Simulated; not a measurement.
**SiCl+ (quintet): one geometry, many settings**

What do other methods and options give for SiCl+ (quintet) at this geometry, and how long do they take?

Method: the settings change from run to run; program: unnamed code, Gaussian basis.

11 further runs of the same task are left out: 2 that didn't finish, 9 set aside as unsound or not needed. Runs told in other sessions of the task aren't counted.

**1. What is computed**

The geometry is a PBE0/def2-TZVP stationary point (not a proven minimum) of the parent state, kept for this charge and spin.

2 atoms, charge 1, spin multiplicity 5.

Atoms are counted from 1 here; the program's logs count them from 0.

Bond lengths: Si1–Cl2 2.058 Å.

**2. BCCD(T) on ROHF/6-31G**

File in.yaml:

```yaml
crystal:
  periodic: [false, false, false]
  atoms:
    - {symbol: Si, position_ang: [0.000000, 0.000000, 0.000000]}
    - {symbol: Cl, position_ang: [0.000000, 0.000000, 2.057900]}
basis:
  gaussian: {orbitals: 6-31G}
total_charge: 1
magnetization: {spin_polarized: false, initial_magnetization: 4}
correlation: {method: bccd_t, electrons: valence}
scf: {lower_state_search: light}
output: {forces: true}
```

Command:

```
$ dft run in.yaml --threads 1 --pin off --events-out ev --progress --plain --max-ram 2393MiB
```

Log:

```text
Functional definition: HF
  name "HF"
  cite "Fock, Z. Phys. 61, 126 (1930) doi:10.1007/BF01340294"
  parent pbe
  exchange = exact_x
  correlation = 0
280 factors; integrals over basis functions are off by at most 1.1e-4 eV
mean field evaluation 1: about -20349.0857 eV, gradient 7.5e0 eV
mean field evaluation 2: about -20349.0946 eV, gradient 7.5e0 eV
mean field evaluation 4: about -20350.0416 eV, gradient 7.2e-1 eV
mean field evaluation 8: about -20350.0550 eV, gradient 6.7e-4 eV
mean field evaluation 16: about -20349.8938 eV, gradient 4.2e0 eV
mean field evaluation 32: about -20350.0550 eV, gradient 3.5e-4 eV
mean field evaluation 64: about -20347.5634 eV, gradient 5.5e-2 eV
mean field -20350.05503954 eV, -747.8507289404 hartree, gradient 4.2e-6 eV, S^2 6.000000; 3 other end points of the search recorded, 0 dependent functions left out
mean field evaluation 96: about -20350.0774 eV, gradient 3.7e-2 eV
determinant -20350.05503954 eV, -747.8507289404 hartree, with singles and doubles -20351.20235726 eV, -747.8928920888 hartree
determinant -20347.56348442 eV, -747.7591659786 hartree, with singles and doubles -20348.63861348 eV, -747.7986762427 hartree
10 core orbitals not correlated: weight in the atoms' cores, before any rotation towards them, 1.000 or more for the frozen orbitals, at most 0.000 for the correlated occupied ones
reference -20350.05503954 eV, -747.8507289404 hartree; 7, 3 occupied and 9, 13 virtual orbitals, 280 factors
second order -0.89640554 eV of doubles, -0.01471360 eV of singles
cycle   1  -1.14549826 eV  change    1.8e-3 eV  update   4.4e-3
cycle   2  -1.14370324 eV  change    1.8e-3 eV  update   6.2e-4
cycle   3  -1.14346228 eV  change    2.4e-4 eV  update   3.2e-4
cycle   4  -1.14348823 eV  change   -2.6e-5 eV  update   1.3e-4
cycle   5  -1.14356458 eV  change   -7.6e-5 eV  update   7.0e-5
cycle   6  -1.14357393 eV  change   -9.4e-6 eV  update   2.7e-5
cycle   7  -1.14357496 eV  change   -1.0e-6 eV  update   7.1e-6
cycle   8  -1.14357632 eV  change   -1.4e-6 eV  update   2.6e-6
cycle   9  -1.14357644 eV  change   -1.2e-7 eV  update   8.3e-7
perturbative correction -0.02011003 eV, -0.0007390300 hartree
the calculation of the forces begins
Total energy: -20351.21872601 eV, -747.8934936293 hartree
Atom 0 at     0.000000     0.000000     0.000000 Å, force     0.000000     0.000000    -6.016919 eV/Å
Atom 1 at     0.000000     0.000000     2.057900 Å, force    -0.000000     0.000000     6.016919 eV/Å
Dipole moment:     0.000000    -0.000000    -0.155296 e Å
```

It took 0.78 s on 1 thread of Arm Neoverse V2, shared host.

From the report: correlation -1.1637 eV; largest double amplitude 0.03.

**3. MP2 on ROHF/def2-mTZVP**

File in.yaml:

```yaml
crystal:
  periodic: [false, false, false]
  atoms:
    - {symbol: Si, position_ang: [0.000000, 0.000000, 0.000000]}
    - {symbol: Cl, position_ang: [0.000000, 0.000000, 2.057900]}
basis:
  gaussian: {orbitals: def2-mTZVP}
total_charge: 1
magnetization: {spin_polarized: false, initial_magnetization: 4}
correlation: {method: mp2, electrons: valence}
output: {forces: true}
```

Launched as before.

Log:

```text
Functional definition: HF
  name "HF"
  cite "Fock, Z. Phys. 61, 126 (1930) doi:10.1007/BF01340294"
  parent pbe
  exchange = exact_x
  correlation = 0
366 factors; integrals over basis functions are off by at most 1.5e-3 eV
mean field evaluation 1: about -20351.3133 eV, gradient 8.3e0 eV
mean field evaluation 2: about -20351.3179 eV, gradient 8.3e0 eV
mean field evaluation 4: about -20352.4009 eV, gradient 8.6e-1 eV
mean field evaluation 8: about -20352.4063 eV, gradient 6.5e-4 eV
mean field evaluation 16: about -20352.4063 eV, gradient 2.8e-6 eV
mean field -20352.40629783 eV, -747.9371360887 hartree, gradient 4.8e-6 eV, S^2 6.000000; 2 other end points of the search recorded, 0 dependent functions left out
10 core orbitals not correlated: weight in the atoms' cores, before any rotation towards them, 1.000 or more for the frozen orbitals, at most 0.000 for the correlated occupied ones
reference -20352.40629783 eV, -747.9371360887 hartree; 7, 3 occupied and 27, 31 virtual orbitals, 366 factors
second order -3.73343375 eV of doubles, -0.09144640 eV of singles
the calculation of the forces begins
mean field evaluation 32: about -20352.4017 eV, gradient 5.0e-2 eV
Total energy: -20356.23117798 eV, -748.0776978416 hartree
Atom 0 at     0.000000     0.000000     0.000000 Å, force    -0.000000     0.000000    -3.308805 eV/Å
Atom 1 at     0.000000     0.000000     2.057900 Å, force     0.000000     0.000000     3.308805 eV/Å
Dipole moment:    -0.000000     0.000000    -0.065475 e Å
```

Run time: 0.57 s. Hardware: 1 thread of Arm Neoverse V2, shared host.

**4. MRCISD+Q(relaxed)(4,5)/6-31G**

File in.yaml:

```yaml
crystal:
  periodic: [false, false, false]
  atoms:
    - {symbol: Si, position_ang: [0.000000, 0.000000, 0.000000]}
    - {symbol: Cl, position_ang: [0.000000, 0.000000, 2.057900]}
basis:
  gaussian: {orbitals: 6-31G}
total_charge: 1
magnetization: {spin_polarized: false, initial_magnetization: 4}
correlation: {method: fic_mrcisd_q_relaxed, electrons: all, active_space: {window: {electrons: 4, orbitals: 5}}}
```

Same command.

Log:

```text
Functional definition: HF
  name "HF"
  cite "Fock, Z. Phys. 61, 126 (1930) doi:10.1007/BF01340294"
  parent pbe
  exchange = exact_x
  correlation = 0
280 factors; integrals over basis functions are off by at most 1.1e-4 eV
mean field evaluation 1: about -20349.0857 eV, gradient 7.5e0 eV
mean field evaluation 2: about -20349.0946 eV, gradient 7.5e0 eV
mean field evaluation 4: about -20350.0416 eV, gradient 7.2e-1 eV
mean field evaluation 8: about -20350.0550 eV, gradient 6.7e-4 eV
mean field evaluation 16: about -20350.0550 eV, gradient 8.5e-5 eV
mean field -20350.05503954 eV, -747.8507289404 hartree, gradient 4.2e-6 eV, S^2 6.000000; 2 other end points of the search recorded, 0 dependent functions left out
reference -20350.05503954 eV, -747.8507289404 hartree; 17, 13 occupied and 9, 13 virtual orbitals, 280 factors
state -20350.05503954 eV, -747.8507289404 hartree
contracted CI cycle   1: correlation 0.00000000 eV, 0.0000000000 hartree, residual 1.06e1 eV
contracted CI cycle   2: correlation -1.21797977 eV, -0.0447599310 hartree, residual 1.99e0 eV
contracted CI cycle   3: correlation -1.27065181 eV, -0.0466955928 hartree, residual 5.46e-1 eV
contracted CI cycle   4: correlation -1.27538979 eV, -0.0468697101 hartree, residual 1.52e-1 eV
contracted CI cycle   5: correlation -1.27580515 eV, -0.0468849746 hartree, residual 4.66e-2 eV
contracted CI cycle   6: correlation -1.27585420 eV, -0.0468867772 hartree, residual 1.89e-2 eV
contracted CI cycle   7: correlation -1.27586014 eV, -0.0468869954 hartree, residual 6.54e-3 eV
contracted CI cycle   8: correlation -1.27586077 eV, -0.0468870184 hartree, residual 1.85e-3 eV
state -20350.05503954 eV, -747.8507289404 hartree; corrected -20351.36722409 eV, -747.8989508331 hartree
WARN: 1 active orbitals are nearly empty or full. The corrections depend on them more than the energy does, and are more stable in an active space without them
Total energy: -20351.36722409 eV, -747.8989508331 hartree
```

It took 1 s on 1 thread of Arm Neoverse V2, shared host.

From the report: 2 determinants; active occupations 1.00, 1.00, 1.00, 1.00, 0.00. The report marks this result as in doubt.

**5. BCCD on ROHF/6-31G**

File in.yaml:

```yaml
crystal:
  periodic: [false, false, false]
  atoms:
    - {symbol: Si, position_ang: [0.000000, 0.000000, 0.000000]}
    - {symbol: Cl, position_ang: [0.000000, 0.000000, 2.057900]}
basis:
  gaussian: {orbitals: 6-31G, fitting: {mean_field: def2-universal-jkfit}}
total_charge: 1
magnetization: {spin_polarized: false, initial_magnetization: 4}
correlation: {method: bccd, electrons: outside_noble_gas}
output: {forces: true}
```

Same command.

Log:

```text
Functional definition: HF
  name "HF"
  cite "Fock, Z. Phys. 61, 126 (1930) doi:10.1007/BF01340294"
  parent pbe
  exchange = exact_x
  correlation = 0
256 factors; integrals over basis functions are off by at most 5.6e-4 eV
mean field evaluation 1: about -20349.0958 eV, gradient 7.5e0 eV
mean field evaluation 2: about -20349.9486 eV, gradient 2.7e0 eV
mean field evaluation 4: about -20350.0542 eV, gradient 1.6e-1 eV
mean field evaluation 8: about -20349.9488 eV, gradient 2.7e0 eV
mean field evaluation 16: about -20350.0420 eV, gradient 1.0e0 eV
mean field evaluation 32: about -20346.5497 eV, gradient 1.3e-1 eV
mean field evaluation 64: about -20347.5628 eV, gradient 3.2e-4 eV
mean field -20350.05438598 eV, -747.8507049223 hartree, gradient 2.3e-6 eV, S^2 6.000000; 3 other end points of the search recorded, 0 dependent functions left out
determinant -20350.05438598 eV, -747.8507049223 hartree, with singles and doubles -20351.20171079 eV, -747.8928683317 hartree
determinant -20347.56280223 eV, -747.7591409085 hartree, with singles and doubles -20348.63794094 eV, -747.7986515275 hartree
10 core orbitals not correlated: weight in the atoms' cores, before any rotation towards them, 1.000 or more for the frozen orbitals, at most 0.000 for the correlated occupied ones
reference -20350.05438598 eV, -747.8507049223 hartree; 7, 3 occupied and 9, 13 virtual orbitals, 256 factors
second order -0.89641154 eV of doubles, -0.01471609 eV of singles
cycle   1  -1.14550537 eV  change    1.8e-3 eV  update   4.4e-3
cycle   2  -1.14371039 eV  change    1.8e-3 eV  update   6.2e-4
cycle   3  -1.14346950 eV  change    2.4e-4 eV  update   3.2e-4
cycle   4  -1.14349540 eV  change   -2.6e-5 eV  update   1.3e-4
cycle   5  -1.14357179 eV  change   -7.6e-5 eV  update   7.0e-5
cycle   6  -1.14358113 eV  change   -9.3e-6 eV  update   2.7e-5
cycle   7  -1.14358222 eV  change   -1.1e-6 eV  update   7.1e-6
cycle   8  -1.14358354 eV  change   -1.3e-6 eV  update   2.6e-6
cycle   9  -1.14358363 eV  change   -8.4e-8 eV  update   8.3e-7
the calculation of the forces begins
Total energy: -20351.19796960 eV, -747.8927308455 hartree
Atom 0 at     0.000000     0.000000     0.000000 Å, force     0.000000    -0.000000    -5.998731 eV/Å
Atom 1 at     0.000000     0.000000     2.057900 Å, force    -0.000000     0.000000     5.998731 eV/Å
Dipole moment:     0.000000    -0.000000    -0.158426 e Å
```

It took 0.6 s on 1 thread of Arm Neoverse V2, shared host.

From the report: correlation -1.1436 eV; largest double amplitude 0.03.

**6. CISD/def2-SVP**

File in.yaml:

```yaml
crystal:
  periodic: [false, false, false]
  atoms:
    - {symbol: Si, position_ang: [0.000000, 0.000000, 0.000000]}
    - {symbol: Cl, position_ang: [0.000000, 0.000000, 2.057900]}
basis:
  gaussian: {orbitals: def2-SVP}
total_charge: 1
magnetization: {spin_polarized: false, initial_magnetization: 4}
correlation: {active_space: {ras: {orbitals: [3, 4, 19], electrons: 10, max_holes: 2, max_particles: 2}, fixed_orbitals: true}}
accuracy: high
```

Same command.

Log:

```text
Functional definition: HF
  name "HF"
  cite "Fock, Z. Phys. 61, 126 (1930) doi:10.1007/BF01340294"
  parent pbe
  exchange = exact_x
  correlation = 0
561 factors; integrals over basis functions are off by at most 3.9e-9 eV
mean field evaluation 1: about -20344.5822 eV, gradient 7.7e0 eV
mean field evaluation 2: about -20344.5913 eV, gradient 7.7e0 eV
mean field evaluation 4: about -20345.5405 eV, gradient 7.2e-1 eV
mean field evaluation 8: about -20345.5464 eV, gradient 5.9e-4 eV
mean field evaluation 16: about -20345.5464 eV, gradient 3.4e-4 eV
mean field -20345.54637939 eV, -747.6850387359 hartree, gradient 4.9e-8 eV, S^2 6.000000; 2 other end points of the search recorded, 0 dependent functions left out
reference -20345.54637939 eV, -747.6850387359 hartree; 17, 13 occupied and 19, 23 virtual orbitals, 561 factors
state -20349.81833940 eV, -747.8420303707 hartree
Total energy: -20349.81833940 eV, -747.8420303707 hartree
```

Run time: 2.5 s. Hardware: 1 thread of Arm Neoverse V2, shared host.

From the report: 22,146 determinants.

**7. The runs in one table**

Where basis and cores are those of an earlier FCI/6-31G run (-20351.2233 eV), and the records show the same count of frozen orbitals and kind of state, the miss against it is given; a blank cell means that this couldn't be shown. † marks a result that the program doubts.

| level | correlated | functions | energy (eV) | from FCI (meV) | time |
| --- | --- | --- | --- | --- | --- |
| BCCD(T) on ROHF/6-31G | valence | 26 | -20351.2187 | 4.6 | 0.78 s |
| MP2 on ROHF/def2-mTZVP | valence | 44 | -20356.2312 |  | 0.57 s |
| MRCISD+Q(relaxed)(4,5)/6-31G † | all | 26 | -20351.3672 |  | 1 s |
| BCCD on ROHF/6-31G | outside noble gas | 26 | -20351.1980 | 25.4 | 0.6 s |
| CISD/def2-SVP | outside noble gas | 36 | -20349.8183 |  | 2.5 s |

**8. Summary of results**

| quantity | value |
| --- | --- |
| runs | 5 |
| quickest | MP2 on ROHF/def2-mTZVP, 0.57 s |
| slowest | CISD/def2-SVP, 2.5 s |

Total energies in different bases, with other cores or another treatment of relativity can't be set against each other. CISD/def2-SVP took 4 times as long as MP2 on ROHF/def2-mTZVP; the jobs differ in more than the method. Among the correlated runs with a miss given, it spans +5 to +25 meV.
